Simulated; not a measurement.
# CH4ClSi+ (SMILES [SiH3][CH+]Cl): functionals against CCSD(T) at one geometry

A test off equilibrium: a structure displaced at random from a GFN2-xTB minimum is computed at several levels, and each is set against CCSD(T).

Computed with an electronic-structure code, Gaussian basis. Level: single points in def2-TZVPP.

Cores are frozen in the correlated methods.

### 1 Where the work starts

SMILES `[SiH3][CH+]Cl`, 7 atoms, charge 1, spin multiplicity 1.

Atoms are counted from 1 here; the program's logs count them from 0.

Bond lengths: Si1–C2 1.979 Å, Si1–H4 1.399 Å, Si1–H5 1.456 Å, Si1–H6 1.411 Å, C2–Cl3 1.649 Å, C2–H7 1.237 Å. Angles: C2–Si1–H4 103.0°, C2–Si1–H5 101.9°, C2–Si1–H6 96.7°, H4–Si1–H5 120.1°, H4–Si1–H6 111.5°, H5–Si1–H6 118.5°, Si1–C2–Cl3 124.7°, Si1–C2–H7 121.7°, Cl3–C2–H7 113.2°.

Geometry (Å):

```xyz
7
charge 1, multiplicity 1
Si   -0.76440    0.53270   -0.25910
C     0.72860   -0.64160    0.29480
Cl    2.11910   -0.11900    1.00990
H    -1.69170   -0.36860   -0.79340
H    -0.08860    1.48670   -1.12760
H    -1.13650    0.94960    1.03680
H     0.75580   -1.84190   -0.00310
```

### 2 CCSD(T)/def2-TZVPP

run/in.yaml reads:

```yaml
crystal:
  periodic: [false, false, false]
  atoms:
    - {symbol: Si, position_ang: [-0.764400, 0.532700, -0.259100]}
    - {symbol: C, position_ang: [0.728600, -0.641600, 0.294800]}
    - {symbol: Cl, position_ang: [2.119100, -0.119000, 1.009900]}
    - {symbol: H, position_ang: [-1.691700, -0.368600, -0.793400]}
    - {symbol: H, position_ang: [-0.088600, 1.486700, -1.127600]}
    - {symbol: H, position_ang: [-1.136500, 0.949600, 1.036800]}
    - {symbol: H, position_ang: [0.755800, -1.841900, -0.003100]}
basis:
  gaussian: {orbitals: def2-TZVPP}
total_charge: 1
correlation: {method: ccsd_t}
output: {forces: true}
```

The command line of these runs was not kept.

The log of the run, shortened:

```text
Functional definition: HF
  name "HF"
  cite "Fock, Z. Phys. 61, 126 (1930) doi:10.1007/BF01340294"
  parent pbe
[...]
986 factors; integrals over basis functions are off by at most 1.3e-3 eV
[...]
mean field -21450.98213488 eV, -788.3090534590 hartree, gradient 5.2e-6 eV, S^2 0.000000; 0 other end points of the search recorded, 0 dependent functions left out
11 core orbitals not correlated: weight in the atoms' cores, before any rotation towards them, 1.000 or more for the frozen orbitals, at most 0.000 for the correlated occupied ones
reference -21450.98213488 eV, -788.3090534590 hartree; 9, 9 occupied and 151, 151 virtual orbitals, 986 factors
second order -12.26244361 eV of doubles, -0.00000000 eV of singles
cycle   1  -13.07522024 eV  change   -8.1e-1 eV  update   1.1e-1
[...]
cycle  13  -13.62323686 eV  change   -4.5e-6 eV  update   3.6e-6
perturbative correction -0.60209075 eV, -0.0221264269 hartree
[...]
Total energy: -21465.20746249 eV, -788.8318246063 hartree
Atom 0 at    -0.764400     0.532700    -0.259100 Å, force     1.375898    -0.071097     0.238339 eV/Å
Atom 1 at     0.728600    -0.641600     0.294800 Å, force     0.935470    -2.637103    -1.028125 eV/Å
Atom 2 at     2.119100    -0.119000     1.009900 Å, force    -0.982151    -0.363265    -0.351501 eV/Å
Atom 3 at    -1.691700    -0.368600    -0.793400 Å, force    -0.957242    -0.905794    -0.840216 eV/Å
Atom 4 at    -0.088600     1.486700    -1.127600 Å, force     0.046262     0.218839    -0.179192 eV/Å
Atom 5 at    -1.136500     0.949600     1.036800 Å, force    -0.396932     0.730938     1.147249 eV/Å
Atom 6 at     0.755800    -1.841900    -0.003100 Å, force    -0.021306     3.027481     1.013445 eV/Å
Dipole moment:    -0.101537    -0.220596    -0.131786 e Å
```

It took 69 s on 4 threads, shared host; peak memory 2.6 GiB.

### 3 PBE0-D4/def2-TZVPP

Edit run/in.yaml of step 2 so:

```diff
@@ -13,3 +13,3 @@
 total_charge: 1
-correlation: {method: ccsd_t}
-output: {forces: true}
+hamiltonian: {xc: pbe0, dispersion: d4}
+output: {forces: true, orbitals: {seedname: orbitals}}
```

The log in run was not kept; the run's report gives a total energy of -21484.227235 eV.

It took 1.7 s on 4 threads, shared host; peak memory 0.35 GiB.

### 4 wB97M-V/def2-TZVPP

Edit run/in.yaml of step 3 so:

```diff
@@ -13,3 +13,3 @@
 total_charge: 1
-hamiltonian: {xc: pbe0, dispersion: d4}
-output: {forces: true, orbitals: {seedname: orbitals}}
+hamiltonian: {xc: {name: wB97M-V}}
+output: {forces: true}
```

The log in run was not kept; the run's report gives a total energy of -21491.112116 eV.

It took 4.8 s on 4 threads, shared host; peak memory 0.45 GiB.

### 5 r2SCAN-D4/def2-TZVPP

Edit run/in.yaml of step 4 so:

```diff
@@ -13,3 +13,3 @@
 total_charge: 1
-hamiltonian: {xc: {name: wB97M-V}}
+hamiltonian: {xc: r2scan, dispersion: d4}
 output: {forces: true}
```

The log of the run, shortened:

```text
Functional definition: r2SCAN
  name "r2SCAN"
  cite "Furness, Kaplan, Ning, Perdew & Sun, J. Phys. Chem. Lett. 11, 8208 (2020) doi:10.1021/acs.jpclett.0c02405"
  cite "Furness, Kaplan, Ning, Perdew & Sun, J. Phys. Chem. Lett. 11, 9248 (2020) doi:10.1021/acs.jpclett.0c03077"
  parent r2scan
[...]
998 factors; their error is unknown
[...]
mean field -21490.74310180 eV, -789.7702420423 hartree, gradient 3.7e-5 eV, S^2 0.000000; 0 other end points of the search recorded, 0 dependent functions left out
[...]
reference -21490.74311340 eV, -789.7702424687 hartree; 20, 20 occupied and 151, 151 virtual orbitals, 998 factors
Total energy: -21490.76755654 eV, -789.7711407374 hartree
Atom 0 at    -0.764400     0.532700    -0.259100 Å, force     1.641406    -0.476813     0.240401 eV/Å
Atom 1 at     0.728600    -0.641600     0.294800 Å, force     0.674868    -2.284229    -1.083791 eV/Å
Atom 2 at     2.119100    -0.119000     1.009900 Å, force    -0.984989    -0.369442    -0.359310 eV/Å
Atom 3 at    -1.691700    -0.368600    -0.793400 Å, force    -1.018336    -0.927722    -0.853665 eV/Å
Atom 4 at    -0.088600     1.486700    -1.127600 Å, force     0.127212     0.328330    -0.219137 eV/Å
Atom 5 at    -1.136500     0.949600     1.036800 Å, force    -0.396770     0.766503     1.276948 eV/Å
Atom 6 at     0.755800    -1.841900    -0.003100 Å, force    -0.043391     2.963374     0.998553 eV/Å
Dipole moment:    -0.161539    -0.185649    -0.151977 e Å
```

It took 2.4 s on 4 threads, shared host; peak memory 0.21 GiB.

### 6 PBE-D4/def2-TZVPP

Edit run/in.yaml of step 5 so:

```diff
@@ -13,3 +13,3 @@
 total_charge: 1
-hamiltonian: {xc: r2scan, dispersion: d4}
+hamiltonian: {xc: pbe, dispersion: d4}
 output: {forces: true}
```

The log in run was not kept; the run's report gives a total energy of -21482.452196 eV.

Wall time 1.2 s (4 threads, shared host); peak memory 0.19 GiB.

### 7 B97M-V/def2-TZVPP

Edit run/in.yaml of step 6 so:

```diff
@@ -13,3 +13,3 @@
 total_charge: 1
-hamiltonian: {xc: pbe, dispersion: d4}
+hamiltonian: {xc: {name: B97M-V}}
 output: {forces: true}
```

The log in run was not kept; the run's report gives a total energy of -21487.718290 eV.

It took 5.5 s on 4 threads, shared host; peak memory 0.25 GiB.

### 8 revPBE-D4/def2-TZVPP

Edit run/in.yaml of step 7 so:

```diff
@@ -13,3 +13,3 @@
 total_charge: 1
-hamiltonian: {xc: {name: B97M-V}}
+hamiltonian: {xc: {name: revPBE}, dispersion: d4}
 output: {forces: true}
```

The log in run was not kept; the run's report gives a total energy of -21489.327693 eV.

It took 1.2 s on 4 threads, shared host; peak memory 0.18 GiB.

### 9 Side by side

| method | RMS force component (eV/Å) | RMS error against CCSD(T) (eV/Å) | angle to CCSD(T) forces (°) |
| --- | --- | --- | --- |
| CCSD(T) | 1.129 | reference | reference |
| PBE0-D4 | 1.147 | 0.137 | 6.8 |
| wB97M-V | 1.127 | 0.092 | 4.7 |
| r2SCAN-D4 | 1.113 | 0.151 | 7.7 |
| PBE-D4 | 1.088 | 0.238 | 12.1 |
| B97M-V | 1.125 | 0.108 | 5.5 |
| revPBE-D4 | 1.091 | 0.241 | 12.3 |

Energy less the free neutral atoms in their ground states at the same level (atoms from separate runs):

Differences are taken before rounding.

```
      method                    rung  energy less atoms (eV)  from CCSD(T) (eV)
      PBE-D4                     GGA                 -13.328             -0.832
   revPBE-D4                     GGA                 -12.913             -0.417
   r2SCAN-D4                meta-GGA                 -13.070             -0.574
      B97M-V                meta-GGA                 -13.115             -0.619
     PBE0-D4                  hybrid                 -12.908             -0.412
     wB97M-V  range-separated hybrid                 -13.151             -0.656
Hartree-Fock            wavefunction                  -7.882             +4.614
         MP2            wavefunction                 -12.509             -0.013
        CCSD            wavefunction                 -12.173             +0.322
     CCSD(T)            wavefunction                 -12.496                  0
```

What each level took, beside its miss in the forces (shared host):

```
   method   time  RMS force error (eV/Å)
  CCSD(T)   69 s                       0
  PBE0-D4  1.7 s                   0.137
  wB97M-V  4.8 s                   0.092
r2SCAN-D4  2.4 s                   0.151
   PBE-D4  1.2 s                   0.238
   B97M-V  5.5 s                   0.108
revPBE-D4  1.2 s                   0.241
```

### 10 What came out

| quantity | value |
| --- | --- |
| energy less free atoms, CCSD(T)/def2-TZVPP | -12.496 eV |
| RMS force component | 1.088 to 1.147 eV/Å over the methods |
| RMS force error | PBE0-D4 0.137, wB97M-V 0.092, r2SCAN-D4 0.151, PBE-D4 0.238, B97M-V 0.108, revPBE-D4 0.241 eV/Å |
| HOMO and LUMO, PBE0-D4 | -14.84 and -10.17 eV |
| T1 diagnostic | 0.022 |

**Reading.** Against CCSD(T) the functionals' energies less atoms differ by -0.832 to -0.412 eV, PBE-D4 by -0.832 eV. The reference is not at the basis limit: in triple zeta CCSD(T) underbinds, which counts against methods that bind more; the gaps are no ranking. The forces of wB97M-V come nearest to CCSD(T), those of revPBE-D4 are farthest. Frozen-core CCSD(T) forces in triple zeta carry basis errors of their own, and this is one geometry, so small gaps rank nothing.
